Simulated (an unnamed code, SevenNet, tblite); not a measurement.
**CsCl-type TlCl, enthalpy of formation**

Reference value: -1.058 ± 0.009 eV/atom (measured, 298 K, copied from a table, unchecked, not corrected to a static lattice; as tabulated in Wang et al. (2021), doi:10.1038/s41598-021-94550-5).

| level (code) | value (eV/atom) | difference (eV/atom) |
|---|---|---|
| GFN1-xTB (tblite) | -1.492 ± 0.1 | -0.434 |
| SevenNet-0 | -1.044 | +0.014 |
| LDA (unnamed code) | -1.049 | +0.009 |
| PBE (unnamed code) | -1.007 | +0.051 |
| PBEsol (unnamed code) | -0.969 | +0.089 |
| rVV10 (unnamed code) | -1.159 | -0.101 |
| HSE06 (unnamed code) | -1.036 | +0.022 |

Leaving aside SevenNet-0 (doubt noted below): Once the reference is moved by up to 0.030 eV/atom (a margin picked here for doubts on the reference and the settings, and for temperature and zero-point motion) and values within 0.010 eV/atom count as equal, the nearest can be LDA (+0.009 eV/atom) or HSE06 (+0.022 eV/atom). Among them GFN1-xTB (-0.434 eV/atom) misses by most. Within 0.2 eV/atom: LDA, PBE, PBEsol, rVV10, HSE06.

The measured value isn't corrected to a static lattice, so vibrations enter the comparison.  A ± on a computed value is a rough bar: the spread of its extrapolation, a floor set from checks against published values, or a statistical error. Density-functional levels without +SOC have no spin–orbit coupling, which shifts binding energies of heavy elements. GFN1-xTB: the method was fitted mainly to molecules, and its cell for the reference metal Tl lies far from the real one, so part of its miss can come from the metal. GFN1-xTB: the run uses a supercell at the zone centre in place of a k mesh. SevenNet-0: a reference is a gas molecule, outside the model's training data. HSE06: exact exchange on metals is sensitive to the k mesh and can open a false gap. TlCl is taken at each level's own relaxed cell; HSE06's reference metal Tl comes from a run at a fixed cell. The unnamed code's density-functional and Hartree–Fock values are scalar-relativistic unless marked +SOC, with PAW data made under PBE.

Machine-learned potentials (SevenNet-0) are trained on DFT data: a solid inside that data is no test of them.

Differences are worked out from the printed values.

The unnamed code is an electronic-structure program.
